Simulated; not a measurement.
For zinc-blende AlP, PBEsol-D3(BJ) (plane waves, PAW) gives:

| Quantity | Result |
|---|---|
| lattice constant a | 5.427 Å |
| bulk modulus B0 | 91.3 GPa |

### Question
What does PBE0 (plane waves, PAW) give for the same quantities?

### Answer

- lattice constant a: 5.473 Å (goes up by 0.8 %)
- bulk modulus: 91.5 GPa (hardly moves)

For comparison: lattice constant a 5.451 Å (measured, static lattice: zero-point anharmonic expansion removed; as tabulated in Mejia-Rodriguez and Trickey (2018), arXiv:1807.09216).

Changes are worked out from the printed values.

Unless a cell is named, each level is at its own relaxed cell (PBEsol-D3(BJ) 19.98, PBE0 20.49 Å³/atom).

The program's density-functional and Hartree–Fock values are scalar-relativistic unless marked +SOC, with PAW data made under PBE.

The program is a code for electronic structure.
